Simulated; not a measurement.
AlNi (CsCl type, Pm-3m), plane-wave PAW PBEsol, all energies at zero smearing, with the estimated change up to a 700 eV cutoff added, with one set of potentials and settings (totals compare only within such a set). Cell of 2 atoms (1 Al, 1 Ni): -6330.864 eV.

| element | reference phase | E (eV/atom) |
|---|---|---|
| Al | Fm-3m, 1 atoms in the cell | -524.5507 |
| Ni | Fm-3m, 1 atoms in the cell, spin-polarised | -5804.9762 |

Formation energy per atom, worked out: (-6330.864 − 1×(-524.5507) − 1×(-5804.9762))/2 = -0.669 eV/atom (-65 kJ per mol of atoms), at 0 K, without zero-point energy or fitted corrections.

Measured, for comparison: ΔH_f (eV/atom) -0.64 [room temperature; 298 K; as given in Amanda Wang, Ryan Kingsbury, Matthew McDermott et al., Scientific Reports (2021), doi:10.1038/s41598-021-94550-5] against -0.67. The calculation is for a static lattice.

Symmetry was held in the PBEsol relaxation; of distortions, only those at the zone centre were tested. No spin polarisation was allowed. The references are the lowest solids computed at this level, not always the standard phases.

Potentials: the later of the program's two PAW sets.
